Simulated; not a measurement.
CdO:
```yaml
crystal:
  lattice:
    - [0.00000, 2.34509, 2.34509]
    - [2.34509, 0.00000, 2.34509]
    - [2.34509, 2.34509, 0.00000]
  atoms:
    - { symbol: Cd, position: [0.00000, 0.00000, 0.00000] }
    - { symbol: O, position: [0.50000, 0.50000, 0.50000] }
```

Relaxed with PBEsol. Special points in fractions of this cell's reciprocal vectors: Γ (0.000, 0.000, 0.000); X (0.500, 0.000, 0.500); U (0.625, 0.250, 0.625); K (0.375, 0.375, 0.750); L (0.500, 0.500, 0.500); W (0.500, 0.250, 0.750).

Task: List the band energies nearest the Fermi level at these points for PBEsol in a plane-wave PAW code.

Result: In eV from the Fermi level; about four levels below and three above (degenerate sets whole), none deeper than 8.9 eV; … stands for higher levels left out; points with the same levels are listed once.

```csv
k,below,above
Γ,-1.46 -1.46 -1.46 -0.55,…
X,-5.68 -4.49 -2.44 -2.44,3.77 …
U,-5.98 -3.51 -2.98 -1.34,5.33 …
L,-6.14 -6.14 -3.88 -0.04 -0.04,4.24 …
W,-5.79 -3.11 -3.11 -1.96,5.92 …
```

Space group Fm-3m (rock salt). The cell was relaxed with PBEsol under the symmetry of its start; of distortions, only those at the zone centre were tested. The measured gap is 0.84 eV (lower of two indirect gaps; 0 K or low temperature; 100 K; as given in E. Menéndez-Proupin, G. Gutiérrez, E. Palmero et al., Physical Review B (2004), arXiv:cond-mat/0405700), which this level misses. Spin–orbit coupling is left out wherever it is not named.

Potentials: the later of the program's two PAW sets.
